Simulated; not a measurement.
# MgH₃− (singlet): correlated methods under varied settings at scale of all distances = 1.782

What do other methods and options give for MgH₃− (singlet) at this geometry, and how long do they take?

Program: an electronic-structure code, Gaussian basis. Level of theory: the settings change from run to run. These are calculated values, not measurements.

18 further runs of the same task are left out: 8 for a known fault of the program, 9 that didn't finish, 1 set aside as unsound or not needed. Runs told in other sessions of the task aren't counted.

## (1) The geometry

The geometry derives from a PBE0/def2-TZVPD stationary point (not a proven minimum). All distances are scaled together.

4 atoms, charge -1, spin multiplicity 1.

Atoms are counted from 1 here; the program's logs count them from 0.

No contacts short enough for the rule that draws bonds.

## (2) CISD/pcseg-2

in.yaml

```yaml
crystal:
  periodic: [false, false, false]
  atoms:
    - {symbol: Mg, position_ang: [0.000000, 0.000000, 0.000000]}
    - {symbol: H, position_ang: [3.224164, 0.025431, 0.011227]}
    - {symbol: H, position_ang: [-1.634096, 2.779508, -0.008554]}
    - {symbol: H, position_ang: [-1.590069, -2.804939, -0.002673]}
basis:
  gaussian: {orbitals: pcseg-2}
total_charge: -1
correlation: {active_space: {ras: {orbitals: [3, 0, 53], electrons: 6, max_holes: 2, max_particles: 2}, fixed_orbitals: true}}
```

The run is started by

```sh
> dft run in.yaml --threads 1 --pin off --events-out ev --progress --plain --max-ram 2393MiB
```

The program printed:

```text
Functional definition: HF
  name "HF"
  cite "Fock, Z. Phys. 61, 126 (1930) doi:10.1007/BF01340294"
  parent pbe
  exchange = exact_x
  correlation = 0
362 factors; integrals over basis functions are off by at most 7.7e-4 eV
mean field evaluation 1: about -5470.7556 eV, gradient 8.0e0 eV
mean field evaluation 2: about -5470.7560 eV, gradient 8.0e0 eV
mean field evaluation 4: about -5471.5742 eV, gradient 1.0e0 eV
mean field evaluation 8: about -5471.5964 eV, gradient 2.0e-3 eV
mean field evaluation 16: about -5459.8851 eV, gradient 1.4e0 eV
mean field evaluation 32: about -5460.8832 eV, gradient 5.8e-3 eV
mean field evaluation 64: about -5459.1846 eV, gradient 6.2e0 eV
mean field -5471.59636331 eV, -201.0774575703 hartree, gradient 2.9e-6 eV, S^2 0.000000; 8 other end points of the search recorded, 0 dependent functions left out
reference -5471.59636331 eV, -201.0774575703 hartree; 8, 8 occupied and 53, 53 virtual orbitals, 362 factors
state -5474.81200470 eV, -201.1956302118 hartree
Total energy: -5474.81200470 eV, -201.1956302118 hartree
```

Run time: 1.3 s. Hardware: 1 thread of Arm Neoverse V1, shared host.

From the report: 9,816 determinants.

## (3) FCI/6-31G

Edit in.yaml of step 2 so:

```diff
@@ -8,4 +8,7 @@
 basis:
-  gaussian: {orbitals: pcseg-2}
+  gaussian: {orbitals: 6-31G, fitting: {mean_field: def2-universal-jkfit}}
 total_charge: -1
-correlation: {active_space: {ras: {orbitals: [3, 0, 53], electrons: 6, max_holes: 2, max_particles: 2}, fixed_orbitals: true}}
+hamiltonian: {pseudopotentials: {relativity: scalar}}
+correlation: {method: fci, electrons: outside_noble_gas}
+accuracy: high
+scf: {lower_state_search: off}
```

The command is unchanged.

The program printed:

```text
Functional definition: HF
  name "HF"
  cite "Fock, Z. Phys. 61, 126 (1930) doi:10.1007/BF01340294"
  parent pbe
  exchange = exact_x
  correlation = 0
these checks for a lower state are left out or cut short: stability, starts, cluster_reference, orbital_swaps, neighbouring_geometries, increment
166 factors; integrals over basis functions are off by at most 1.9e-1 eV
mean field evaluation 1: about -5477.0634 eV, gradient 7.6e0 eV
mean field evaluation 2: about -5477.9015 eV, gradient 2.7e0 eV
mean field evaluation 4: about -5478.0963 eV, gradient 8.1e-2 eV
mean field -5478.09633383 eV, -201.3163270813 hartree, gradient 6.1e-9 eV, S^2 0.000000; 0 other end points of the search recorded, 0 dependent functions left out
5 core orbitals not correlated: weight in the atoms' cores, before any rotation towards them, 1.000 or more for the frozen orbitals, at most 0.000 for the correlated occupied ones
reference -5478.09633383 eV, -201.3163270813 hartree; 3, 3 occupied and 11, 11 virtual orbitals, 166 factors
state -5481.53755334 eV, -201.4427895656 hartree
Total energy: -5481.53755334 eV, -201.4427895656 hartree
Relativity: scalar
Checks for a lower state left out: stability, starts, cluster_reference, orbital_swaps, neighbouring_geometries, increment
```

Run time: 0.72 s. Hardware: 1 thread of Arm Neoverse V1, shared host.

From the report: 35,664 determinants, symmetry A1.

## (4) CCSDT(Q)/B on RHF/STO-3G

in.yaml

```yaml
crystal:
  periodic: [false, false, false]
  atoms:
    - {symbol: Mg, position_ang: [0.000000, 0.000000, 0.000000]}
    - {symbol: H, position_ang: [3.224164, 0.025431, 0.011227]}
    - {symbol: H, position_ang: [-1.634096, 2.779508, -0.008554]}
    - {symbol: H, position_ang: [-1.590069, -2.804939, -0.002673]}
basis:
  gaussian: {orbitals: STO-3G}
total_charge: -1
magnetization: {spin_polarized: false}
correlation: {method: ccsdt_q_b, electrons: outside_noble_gas}
output: {forces: true}
```

The command is unchanged.

The program printed:

```text
Functional definition: HF
  name "HF"
  cite "Fock, Z. Phys. 61, 126 (1930) doi:10.1007/BF01340294"
  parent pbe
  exchange = exact_x
  correlation = 0
174 factors; integrals over basis functions are off by at most 7.0e-8 eV
mean field evaluation 1: about -5384.4013 eV, gradient 2.0e1 eV
mean field evaluation 2: about -5384.4022 eV, gradient 2.0e1 eV
mean field evaluation 4: about -5387.2317 eV, gradient 7.6e-1 eV
mean field evaluation 8: about -5387.2332 eV, gradient 6.5e-5 eV
mean field evaluation 16: about -5383.8239 eV, gradient 7.9e-1 eV
mean field evaluation 32: about -5383.8525 eV, gradient 5.9e-1 eV
mean field evaluation 64: about -5383.7863 eV, gradient 5.2e0 eV
mean field -5387.23316997 eV, -197.9771673987 hartree, gradient 1.9e-6 eV, S^2 0.000000; 1 other end points of the search recorded, 0 dependent functions left out; unrestricted orbitals would lower it
mean field evaluation 96: about -5385.9259 eV, gradient 1.3e-3 eV
mean field evaluation 128: about -5390.9585 eV, gradient 2.2e-4 eV
mean field evaluation 160: about -5390.9585 eV, gradient 9.1e-4 eV
mean field evaluation 192: about -5390.9584 eV, gradient 1.8e-2 eV
mean field evaluation 224: about -5388.1862 eV, gradient 8.0e0 eV
mean field evaluation 256: about -5385.0495 eV, gradient 1.0e1 eV
unrestricted determinant -5390.95846430 eV, -198.1140694400 hartree, S^2 1.0062
5 core orbitals not correlated: weight in the atoms' cores, before any rotation towards them, 1.000 or more for the frozen orbitals, at most 0.000 for the correlated occupied ones
reference -5387.23316997 eV, -197.9771673987 hartree; 3, 3 occupied and 4, 4 virtual orbitals, 174 factors
second order -4.38348704 eV of doubles, -0.00000000 eV of singles
cycle   1  -2.76082086 eV  change   -9.1e-1 eV  update   1.7e-1
cycle   2  -3.29098438 eV  change   -5.3e-1 eV  update   1.3e-1
cycle   3  -3.64003411 eV  change   -3.5e-1 eV  update   1.0e-1
cycle   4  -3.88409322 eV  change   -2.4e-1 eV  update   8.1e-2
cycle   5  -4.06328685 eV  change   -1.8e-1 eV  update   6.7e-2
cycle   6  -4.20072567 eV  change   -1.4e-1 eV  update   5.6e-2
cycle   7  -4.80743494 eV  change   -6.1e-1 eV  update   4.8e-2
cycle   8  -4.78885519 eV  change    1.9e-2 eV  update   1.4e-2
cycle   9  -4.78082047 eV  change    8.0e-3 eV  update   9.7e-3
cycle  10  -4.79491585 eV  change   -1.4e-2 eV  update   5.6e-3
cycle  11  -4.80688373 eV  change   -1.2e-2 eV  update   3.3e-3
cycle  12  -4.80819018 eV  change   -1.3e-3 eV  update   1.1e-3
cycle  13  -4.80573535 eV  change    2.5e-3 eV  update   6.7e-4
cycle  14  -4.80519024 eV  change    5.5e-4 eV  update   2.3e-4
cycle  15  -4.80509338 eV  change    9.7e-5 eV  update   8.9e-5
cycle  16  -4.80513941 eV  change   -4.6e-5 eV  update   2.1e-5
cycle  17  -4.80514382 eV  change   -4.4e-6 eV  update   6.7e-6
cycle  18  -4.80513658 eV  change    7.2e-6 eV  update   3.2e-6
cycle  19  -4.80513706 eV  change   -4.9e-7 eV  update   1.1e-6
cycle  20  -4.80513689 eV  change    1.7e-7 eV  update   5.8e-7
cycle  21  -4.80513784 eV  change   -9.4e-7 eV  update   3.1e-7
cycle  22  -4.80513755 eV  change    2.8e-7 eV  update   2.9e-7
cycle  23  -4.80513542 eV  change    2.1e-6 eV  update   4.0e-7
cycle  24  -4.80513588 eV  change   -4.7e-7 eV  update   1.2e-7
perturbative correction 0.00693924 eV, 0.0002550122 hartree
WARN: these amplitudes may be one of several solutions (largest doubles amplitude 0.54, level shift 7.02 eV)
the calculation of the forces begins
Total energy: -5392.03136662 eV, -198.1534978731 hartree
Atom 0 at     0.000000     0.000000     0.000000 Å, force     0.000000    -0.000000     0.000000 eV/Å
Atom 1 at     3.224164     0.025431     0.011227 Å, force    -0.531309    -0.004191    -0.001850 eV/Å
Atom 2 at    -1.634096     2.779508    -0.008554 Å, force     0.269282    -0.458034     0.001410 eV/Å
Atom 3 at    -1.590069    -2.804939    -0.002673 Å, force     0.262027     0.462225     0.000440 eV/Å
Dipole moment:     0.000000     0.000000     0.000000 e Å
```

It took 1.2 s on 1 thread of Arm Neoverse V1, shared host.

From the report: correlation -4.7982 eV; T1 0.175; largest double amplitude 0.54. The report flags that the cluster equations may have other roots.

## (5) CCSDT(Q)/def2-SVP

Edit in.yaml of step 4 so:

```diff
@@ -8,6 +8,7 @@
 basis:
-  gaussian: {orbitals: STO-3G}
+  gaussian: {orbitals: def2-SVP}
 total_charge: -1
-magnetization: {spin_polarized: false}
-correlation: {method: ccsdt_q_b, electrons: outside_noble_gas}
+magnetization: {spin_polarized: true, initial_magnetization: 0}
+hamiltonian: {xc: {name: PBE0}}
+correlation: {method: ccsdt_q, electrons: outside_noble_gas}
 output: {forces: true}
```

The command is unchanged.

The program printed:

```text
Functional definition: PBE0
  name "PBE0"
  cite "Adamo & Barone, J. Chem. Phys. 110, 6158 (1999) doi:10.1063/1.478522"
  cite "Perdew, Burke & Ernzerhof, Phys. Rev. Lett. 77, 3865 (1996) doi:10.1103/PhysRevLett.77.3865"
  parent pbe
  parameter a = 0.25
  parameter kappa = 0.804
  parameter beta = 0.06672455060314922
  exchange = (1 - a)*pbe_x(kappa = kappa, mu = beta*pi^2/3) + a*exact_x
  correlation = pbe_c(beta = beta)
495 factors; integrals over basis functions are off by at most 1.1e-7 eV
mean field evaluation 1: about -5478.9628 eV, gradient 1.2e1 eV
mean field evaluation 2: about -5478.9627 eV, gradient 1.2e1 eV
mean field evaluation 4: about -5481.9850 eV, gradient 1.0e0 eV
mean field evaluation 8: about -5481.9986 eV, gradient 2.3e-3 eV
mean field evaluation 16: about -5482.0737 eV, gradient 5.3e-1 eV
mean field evaluation 32: about -5481.9986 eV, gradient 8.0e-4 eV
mean field evaluation 64: about -5479.4513 eV, gradient 8.4e0 eV
mean field evaluation 96: about -5481.9986 eV, gradient 2.9e-2 eV
mean field -5482.21487921 eV, -201.4676808322 hartree, gradient 6.9e-6 eV, S^2 0.739286; 9 other end points of the search recorded, 0 dependent functions left out
5 core orbitals not correlated: weight in the atoms' cores, before any rotation towards them, 1.000 or more for the frozen orbitals, at most 0.000 for the correlated occupied ones
reference -5470.03196183 eV, -201.0199668766 hartree; 3, 3 occupied and 25, 25 virtual orbitals, 495 factors
second order -1.67265064 eV of doubles, -0.23927581 eV of singles
cycle   1  -2.06143240 eV  change   -4.7e-1 eV  update   8.8e-2
cycle   2  -2.28439552 eV  change   -2.2e-1 eV  update   5.6e-2
cycle   3  -2.57614566 eV  change   -2.9e-1 eV  update   4.3e-2
cycle   4  -2.67561355 eV  change   -9.9e-2 eV  update   3.0e-2
cycle   5  -2.74862431 eV  change   -7.3e-2 eV  update   2.3e-2
cycle   6  -2.80088753 eV  change   -5.2e-2 eV  update   1.9e-2
cycle   7  -2.86448938 eV  change   -6.4e-2 eV  update   1.5e-2
cycle   8  -2.93750518 eV  change   -7.3e-2 eV  update   1.2e-2
cycle   9  -2.92775715 eV  change    9.7e-3 eV  update   8.6e-3
cycle  10  -2.97851411 eV  change   -5.1e-2 eV  update   6.4e-3
cycle  11  -2.99016659 eV  change   -1.2e-2 eV  update   5.0e-3
cycle  12  -2.98730496 eV  change    2.9e-3 eV  update   3.7e-3
cycle  13  -2.99358474 eV  change   -6.3e-3 eV  update   2.6e-3
cycle  14  -2.99744602 eV  change   -3.9e-3 eV  update   1.9e-3
cycle  15  -2.99948051 eV  change   -2.0e-3 eV  update   1.3e-3
cycle  16  -3.00062930 eV  change   -1.1e-3 eV  update   8.2e-4
cycle  17  -3.00078553 eV  change   -1.6e-4 eV  update   4.8e-4
cycle  18  -3.00097775 eV  change   -1.9e-4 eV  update   3.0e-4
cycle  19  -3.00096492 eV  change    1.3e-5 eV  update   1.9e-4
cycle  20  -3.00124169 eV  change   -2.8e-4 eV  update   1.3e-4
cycle  21  -3.00131658 eV  change   -7.5e-5 eV  update   7.9e-5
cycle  22  -3.00133875 eV  change   -2.2e-5 eV  update   4.7e-5
cycle  23  -3.00133605 eV  change    2.7e-6 eV  update   3.0e-5
cycle  24  -3.00136768 eV  change   -3.2e-5 eV  update   2.0e-5
cycle  25  -3.00139966 eV  change   -3.2e-5 eV  update   1.2e-5
cycle  26  -3.00141136 eV  change   -1.2e-5 eV  update   7.5e-6
cycle  27  -3.00140631 eV  change    5.1e-6 eV  update   4.7e-6
cycle  28  -3.00139886 eV  change    7.4e-6 eV  update   2.8e-6
cycle  29  -3.00139487 eV  change    4.0e-6 eV  update   1.7e-6
cycle  30  -3.00139422 eV  change    6.5e-7 eV  update   1.0e-6
cycle  31  -3.00139395 eV  change    2.7e-7 eV  update   7.3e-7
cycle  32  -3.00139343 eV  change    5.2e-7 eV  update   5.5e-7
cycle  33  -3.00139260 eV  change    8.4e-7 eV  update   4.4e-7
cycle  34  -3.00139205 eV  change    5.5e-7 eV  update   3.6e-7
cycle  35  -3.00139125 eV  change    8.0e-7 eV  update   2.7e-7
cycle  36  -3.00139085 eV  change    4.0e-7 eV  update   2.1e-7
cycle  37  -3.00139066 eV  change    2.0e-7 eV  update   1.9e-7
cycle  38  -3.00139031 eV  change    3.5e-7 eV  update   1.7e-7
cycle  39  -3.00139027 eV  change    3.8e-8 eV  update   1.4e-7
cycle  40  -3.00139001 eV  change    2.6e-7 eV  update   1.2e-7
cycle  41  -3.00138949 eV  change    5.2e-7 eV  update   9.2e-8
cycle  42  -3.00138940 eV  change    9.3e-8 eV  update   5.0e-8
perturbative correction -0.02309092 eV, -0.0008485757 hartree
WARN: these amplitudes may be one of several solutions (largest doubles amplitude 0.28, level shift 3.21 eV)
the calculation of the forces begins
WARN: the results are in doubt because the forces break the atoms' symmetry
Total energy: -5473.05644216 eV, -201.1311144784 hartree
Atom 0 at     0.000000     0.000000     0.000000 Å, force    -0.007509    -0.013245    -0.000013 eV/Å
Atom 1 at     3.224164     0.025431     0.011227 Å, force    -0.953915    -0.007166    -0.003322 eV/Å
Atom 2 at    -1.634096     2.779508    -0.008554 Å, force     0.483778    -0.822173     0.002532 eV/Å
Atom 3 at    -1.590069    -2.804939    -0.002673 Å, force     0.477646     0.842584     0.000803 eV/Å
Dipole moment:     0.013542     0.023889     0.000023 e Å
In doubt: the forces break the atoms' symmetry
```

It took 39 s on 1 thread of Arm Neoverse V1, shared host; peak memory 0.35 GiB.

From the report: ⟨S²⟩ of the determinant 0.739 (pure singlet: 0.00); correlation -3.0245 eV; T1 0.136; largest double amplitude 0.28. The determinant of CCSDT(Q) (⟨S²⟩ 0.74) is far from a pure spin state, so its energy mixes those of several spin states; high orders of coupled cluster remove much of that, low ones don't. The orbitals are Kohn-Sham ones, so correlation energy and T1 don't compare with those on Hartree-Fock orbitals. The program marks this result as in doubt; its last lines say why.

## (6) All runs side by side

 † marks a result that the program doubts.

```
                                 level         correlated  functions  energy (eV)    time
                          CISD/pcseg-2  outside noble gas         61   -5474.8120   1.3 s
            FCI/6-31G (relativity set)  outside noble gas         19   -5481.5376  0.72 s
            CCSDT(Q)/B on RHF/STO-3G †  outside noble gas         12   -5392.0314   1.2 s
CCSDT(Q)/def2-SVP (on PBE0 orbitals) †  outside noble gas         33   -5473.0564    39 s
```

## (7) Summary of results

| quantity | value |
| --- | --- |
| runs | 4 |
| quickest | FCI/6-31G (relativity set), 0.72 s |
| slowest | CCSDT(Q)/def2-SVP (on PBE0 orbitals) †, 39 s |

In words: Total energies in different bases, with other cores or another treatment of relativity can't be set against each other. CCSDT(Q)/def2-SVP (on PBE0 orbitals) † took 54 times as long as FCI/6-31G (relativity set); the jobs differ in more than the method.
